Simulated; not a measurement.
# CHOSi+ (triplet): trial inputs and their diagnosis

2 inputs are run for CHOSi+ (triplet) as typed; the log has to tell whether the result can be used and what must change.

Computed with an electronic-structure code, Gaussian basis. Level: the settings change from run to run.

25 further runs of the same task are left out: 15 that didn't finish, 10 set aside as unsound or not needed. Runs told in other sessions of the task aren't counted.

**1. What is computed**

The geometry is a PBE0/def2-TZVP stationary point (not a proven minimum) of the parent state, kept for this charge and spin.

4 atoms, charge 1, spin multiplicity 3.

Atoms are counted from 1 here; the program's logs count them from 0.

Bond lengths: C1–Si2 1.734 Å, C1–H4 1.091 Å, Si2–O3 1.512 Å. Angles: Si2–C1–H4 122.7°, C1–Si2–O3 156.4°.

**2. Attempt 1**

The input, in.yaml:

```yaml
crystal:
  periodic: [false, false, false]
  atoms:
    - {symbol: C, position_ang: [0.000000, -0.252496, 1.704393]}
    - {symbol: Si, position_ang: [0.000000, 0.153083, 0.018811]}
    - {symbol: O, position_ang: [0.000000, -0.110768, -1.469523]}
    - {symbol: H, position_ang: [0.000000, 0.501477, 2.492415]}
basis:
  gaussian: {orbitals: 6-31G}
total_charge: 1
magnetization: {spin_polarized: false, initial_magnetization: 2}
correlation: {method: sc_nevpt2, electrons: all, active_space: {window: {electrons: 4, orbitals: 4}, states: [{multiplicity: 3, weights: [1, 1]}], root: 5}}
```

Run with:

```sh
$ dft run in.yaml --threads 1 --pin off --events-out ev --progress --plain --max-ram 2393MiB
```

The log of the run:

```text
Error: the active space averages no state 5, counted from zero
```

Wall time 0.03 s (1 thread of Intel Xeon Platinum 8375C at 2.90GHz, shared host).

What is wrong: The run was refused. The root asked for lies beyond the states averaged. To mend it, average more states or name a lower root.

**3. Attempt 2**

The input, in.yaml:

```yaml
crystal:
  periodic: [false, false, false]
  atoms:
    - {symbol: C, position_ang: [0.000000, -0.133621, 0.901965]}
    - {symbol: Si, position_ang: [0.000000, 0.081012, 0.009955]}
    - {symbol: O, position_ang: [0.000000, -0.058618, -0.777672]}
    - {symbol: H, position_ang: [0.000000, 0.265382, 1.318986]}
basis:
  gaussian: {orbitals: 6-31G}
total_charge: 1
magnetization: {spin_polarized: false, initial_magnetization: 2}
correlation: {active_space: {window: {electrons: 2, orbitals: 5}, fixed_orbitals: true}}
```

The command is unchanged.

The log of the run:

```text
Functional definition: HF
  name "HF"
  cite "Fock, Z. Phys. 61, 126 (1930) doi:10.1007/BF01340294"
  parent pbe
  exchange = exact_x
  correlation = 0
385 factors; integrals over basis functions are off by at most 9.1e-5 eV
mean field evaluation 1: about -10782.0970 eV, gradient 5.1e1 eV
mean field evaluation 2: about -10782.2843 eV, gradient 5.1e1 eV
mean field evaluation 4: about -10788.7440 eV, gradient 3.2e0 eV
mean field evaluation 8: about -10788.7882 eV, gradient 9.4e-2 eV
mean field -10788.78828179 eV, -396.4806564523 hartree, gradient 1.5e-6 eV, S^2 2.000000; 0 other end points of the search recorded, 0 dependent functions left out
reference -10788.78828179 eV, -396.4806564523 hartree; 15, 13 occupied and 18, 20 virtual orbitals, 385 factors
state -10788.78829401 eV, -396.4806569015 hartree
Total energy: -10788.78829401 eV, -396.4806569015 hartree
```

Run time: 0.36 s. Hardware: 1 thread of Intel Xeon Platinum 8375C at 2.90GHz, shared host.

Diagnosis: The run converged, which proves nothing about the input. The coordinates are scaled by the bohr-ångström factor. The shortest distance is 0.58 Å, against 1.09 Å in the geometry of step 1. Its energy belongs to another geometry. To mend it, restore the coordinates in ångström.

**4. How the runs ended**

| attempt | level | ended | cause | time |
| --- | --- | --- | --- | --- |
| 1 | NEVPT2(4,4)/6-31G | refused | the root asked for lies beyond the states averaged | 0.03 s |
| 2 | CASCI(2,5)/6-31G | converged | the coordinates are scaled by the bohr-ångström factor | 0.36 s |

1 refused, 1 converged. The input that converges on a wrong geometry or spin is the dangerous one: no error points at it, so geometry and ⟨S²⟩ have to be checked.
